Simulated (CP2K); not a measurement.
# CH3F (fluoromethane): PBE/TZV2P-MOLOPT-PBE-GTH (core potential)

Aim: the vertical singlet–triplet gap of CH3F (fluoromethane) at PBE/TZV2P-MOLOPT-PBE-GTH (core potential), from 2 runs. 

The calculation is run with CP2K 2026.2.

1 further run of the same task is left out (set aside as unsound or not needed).

**Measured values to compare with.**

NIST CCCBDB quotes, for the gas: dipole moment 1.85 D.

The results are compared with them further down.

### Step 1. Starting point

The species is CH3F (5 atoms), meant as a singlet with charge 0. SMILES: `CF`. The shape is that of a PBE0-D4/def2-TZVP optimisation.

Bond lengths: C1–F2 1.376 Å, C1–H3 1.092 Å, C1–H4 1.092 Å, C1–H5 1.092 Å. Angles: F2–C1–H3 109.1°, F2–C1–H4 109.1°, F2–C1–H5 109.1°, H3–C1–H4 109.9°, H3–C1–H5 109.9°, H4–C1–H5 109.9°.

### Step 2. A single-point energy at PBE/TZV2P-MOLOPT-PBE-GTH (core potential)

File molecule.inp:

```
&GLOBAL
  PROJECT_NAME molecule
  RUN_TYPE ENERGY
  PRINT_LEVEL MEDIUM
&END GLOBAL

&FORCE_EVAL
  METHOD QUICKSTEP
  &DFT
    BASIS_SET_FILE_NAME BASIS_MOLOPT_UZH
    POTENTIAL_FILE_NAME POTENTIAL_UZH
    CHARGE 0
    MULTIPLICITY 1
    # Quickstep
    &QS
      METHOD GPW
      EPS_DEFAULT 1.0E-10
    &END QS
    &MGRID
      CUTOFF 400
      REL_CUTOFF 50
      NGRIDS 4
    &END MGRID
    # isolated system
    &POISSON
      PERIODIC NONE
      POISSON_SOLVER MULTIPOLE
    &END POISSON
    # SCF settings
    &SCF
      SCF_GUESS ATOMIC
      EPS_SCF 1.0E-06
      MAX_SCF 100
      ADDED_MOS 5
      &DIAGONALIZATION
        ALGORITHM STANDARD
      &END DIAGONALIZATION
      &MIXING
        METHOD PULAY_MIXING
        ALPHA 0.3
        NBUFFER 4
      &END MIXING
    &END SCF
    &XC
      &XC_FUNCTIONAL PBE
      &END XC_FUNCTIONAL
    &END XC
    &PRINT
      &MOMENTS
        PERIODIC F
        REFERENCE COM
        MAX_MOMENT 1
      &END MOMENTS
      &MO ON
        ENERGIES T
        OCCUPATION_NUMBERS T
        NDIGITS 6
        &EACH
          QS_SCF 0
        &END EACH
        ADD_LAST NUMERIC
      &END MO
      &HIRSHFELD OFF
      &END HIRSHFELD
    &END PRINT
  &END DFT
  # atoms, cell and kinds
  &SUBSYS
    # box in angstrom
    &CELL
      ABC [angstrom] 9 8.5 8.8
      PERIODIC NONE
    &END CELL
    &COORD
      C     -0.050700     0.032900     0.007800
      F      1.094100    -0.710500    -0.168600
      H     -0.918700    -0.626900    -0.058000
      H     -0.104800     0.796000    -0.772000
      H     -0.019800     0.508500     0.990700
    &END COORD
    &TOPOLOGY
      &CENTER_COORDINATES
      &END CENTER_COORDINATES
    &END TOPOLOGY
    &KIND C
      BASIS_SET TZV2P-MOLOPT-PBE-GTH-q4
      POTENTIAL GTH-PBE-q4
    &END KIND
    &KIND F
      BASIS_SET TZV2P-MOLOPT-PBE-GTH-q7
      POTENTIAL GTH-PBE-q7
    &END KIND
    &KIND H
      BASIS_SET TZV2P-MOLOPT-PBE-GTH-q1
      POTENTIAL GTH-PBE-q1
    &END KIND
  &END SUBSYS
&END FORCE_EVAL
```

Run with:

```console
$ OMP_NUM_THREADS=1 cp2k.psmp -i molecule.inp > molecule.out 2>&1
```

Log:

```text
CP2K| version string:                                       CP2K version 2026.2
[...]
 GLOBAL| Method name                                                        CP2K
[...]
 GLOBAL| Run type                                                         ENERGY
[...]
 DFT| Spin restricted Kohn-Sham (RKS) calculation                            RKS
 DFT| Multiplicity                                                             1
[...]
 DFT| Charge                                                                   0
[...]
 FUNCTIONAL| PBE:
 QS| Method:                                                                 GPW
[...]
 QS| Density cutoff [a.u.]:                                                200.0
[...]
 QS| Relative density cutoff [a.u.]:                                        25.0
[...]
                             - Atoms:                                          5
[...]
                             - Spherical basis functions:                    100
[...]
 Number of electrons:                                                         14
[...]
     1 NoMix/Diag. 0.30E+00    0.8     0.76048492       -31.4705356234 -3.15E+01
[...]
    19 Pulay/Diag. 0.30E+00    0.9     0.00000063       -31.7078013635 -7.73E-07
  *** SCF run converged in    19 steps ***
[...]
  Overlap energy of the core charge distribution:               0.00000090655800
  Self energy of the core charge distribution:                -81.90390516126297
  Core Hamiltonian energy:                                     23.83710032411136
  Hartree energy:                                              33.84236759506481
  Exchange-correlation energy:                                 -7.48336502792527
  Total energy:                                               -31.70780136345407
[...]
                     Mulliken Population Analysis
 #  Atom  Element  Kind  Atomic population                           Net charge
       1     C        1          3.741875                              0.258125
       2     F        2          7.277330                             -0.277330
       3     H        3          0.993572                              0.006428
       4     H        3          0.993697                              0.006303
       5     H        3          0.993526                              0.006474
 # Total charge                             14.000000                 -0.000000
[...]
  Dipole moment [Debye]
    X= -0.1412840E+01 Y=  0.9185210E+00 Z=  0.2181872E+00  Total=      1.6992362
 ENERGY| Total FORCE_EVAL ( QS ) energy [hartree]            -31.707801363454067
[...]
```

Wall time 18 s (1 thread of Arm Neoverse V1, shared host); peak memory 0.83 GiB.

### Step 3. The triplet

File calc.inp:

```
&FORCE_EVAL
    METHOD QS
    &DFT
        BASIS_SET_FILE_NAME BASIS_MOLOPT_UZH
        POTENTIAL_FILE_NAME POTENTIAL_UZH
        CHARGE 0
        MULTIPLICITY 3
        UKS T
        &QS
            METHOD GPW
            EPS_DEFAULT 1.0E-10
        &END
        &MGRID
            CUTOFF 400
            REL_CUTOFF 50
            NGRIDS 4
        &END
        &POISSON
            PERIODIC NONE
            POISSON_SOLVER MULTIPOLE
        &END
        &SCF
            SCF_GUESS ATOMIC
            EPS_SCF 1.0E-06
            MAX_SCF 40
            &OT ON
                MINIMIZER DIIS
                PRECONDITIONER FULL_SINGLE_INVERSE
            &END
            &OUTER_SCF
                EPS_SCF 1.0E-06
                MAX_SCF 5
            &END
        &END
        &XC
            &XC_FUNCTIONAL PBE
            &END
        &END
        &PRINT
            &MOMENTS
                PERIODIC F
                REFERENCE COM
                MAX_MOMENT 1
            &END
            &MO_CUBES
                NLUMO 3
                NHOMO -1
                WRITE_CUBE F
            &END
            &HIRSHFELD OFF
            &END
        &END
    &END
    &SUBSYS
        &CELL
            ABC [angstrom] 9 8.5 8.8
            PERIODIC NONE
        &END
        &COORD
            C     -0.050700     0.032900     0.007800
            F      1.094100    -0.710500    -0.168600
            H     -0.918700    -0.626900    -0.058000
            H     -0.104800     0.796000    -0.772000
            H     -0.019800     0.508500     0.990700
        &END
        &TOPOLOGY
            &CENTER_COORDINATES
            &END
        &END
        &KIND C
            BASIS_SET TZV2P-MOLOPT-PBE-GTH-q4
            POTENTIAL GTH-PBE-q4
        &END
        &KIND F
            BASIS_SET TZV2P-MOLOPT-PBE-GTH-q7
            POTENTIAL GTH-PBE-q7
        &END
        &KIND H
            BASIS_SET TZV2P-MOLOPT-PBE-GTH-q1
            POTENTIAL GTH-PBE-q1
        &END
    &END
&END

&GLOBAL
    PROJECT calc
    RUN_TYPE ENERGY
    PRINT_LEVEL MEDIUM
&END
```

Run with:

```console
$ OMP_NUM_THREADS=1 cp2k.psmp calc.inp > calc.out
```

Log:

```text
CP2K| version string:                                       CP2K version 2026.2
[...]
 GLOBAL| Method name                                                        CP2K
[...]
 GLOBAL| Run type                                                         ENERGY
[...]
 DFT| Spin unrestricted (spin-polarized) Kohn-Sham calculation               UKS
 DFT| Multiplicity                                                             3
[...]
 DFT| Charge                                                                   0
[...]
 FUNCTIONAL| PBE:
 QS| Method:                                                                 GPW
[...]
 QS| Density cutoff [a.u.]:                                                200.0
[...]
 QS| Relative density cutoff [a.u.]:                                        25.0
[...]
                             - Atoms:                                          5
[...]
                             - Spherical basis functions:                    100
[...]
 Number of electrons:                                                          8
[...]
     1 OT DIIS     0.80E-01    1.3     0.07611682       -30.0601017054 -3.01E+01
[...]
    29 OT DIIS     0.80E-01    1.4     0.00000100       -31.3829572055 -1.56E-09
  *** SCF run converged in    29 steps ***
[...]
  Overlap energy of the core charge distribution:               0.00000090655800
  Self energy of the core charge distribution:                -81.90390516126297
  Core Hamiltonian energy:                                     23.82490628353636
  Hartree energy:                                              34.06426878900285
  Exchange-correlation energy:                                 -7.36822802332571
  Total energy:                                               -31.38295720549147
[...]
                     Mulliken Population Analysis
 #  Atom  Element  Kind  Atomic population (alpha,beta) Net charge  Spin moment
       1     C        1         2.876432     1.637044    -0.513476     1.239388
       2     F        2         3.541841     3.199904     0.258255     0.341937
       3     H        3         0.509466     0.429184     0.061349     0.080282
       4     H        3         0.506194     0.437515     0.056290     0.068679
       5     H        3         0.566066     0.296352     0.137582     0.269714
 # Total charge and spin        8.000000     6.000000     0.000000     2.000000
[...]
  Dipole moment [Debye]
    X= -0.2177769E+00 Y=  0.2479639E+00 Z=  0.2771944E+00  Total=      0.4309868
[...]
 HOMO - LUMO gap [eV] :    0.222358
 ENERGY| Total FORCE_EVAL ( QS ) energy [hartree]            -31.382957205491472
[...]
```

Run time: 98 s. Hardware: 1 thread of Arm Neoverse V1, shared host; peak memory 0.77 GiB.

### Step 4. Summary of results

Level: PBE/TZV2P-MOLOPT-PBE-GTH (core potential).

| quantity | value |
| --- | --- |
| singlet: total energy | -31.70780 Eh |
| singlet: dipole moment | 1.70 D |
| singlet: HOMO energy | -7.99 eV |
| singlet: LUMO energy | 1.05 eV |
| singlet: HOMO–LUMO gap | 9.04 eV |
| triplet: total energy | -31.38296 Eh |
| triplet: dipole moment | 0.43 D |
| triplet: HOMO energy (highest over α and β) | -0.30 eV |
| triplet: ⟨S²⟩ | 2.002 |
| vertical energy of the triplet above the singlet | 8.839 eV |

At this shape the triplet lies 8.84 eV (853 kJ/mol) above the singlet. At PBE/TZV2P-MOLOPT-PBE-GTH: The measured dipole moment is 1.85 D (NIST CCCBDB); the computed value is 0.15 D (8 %) too low.
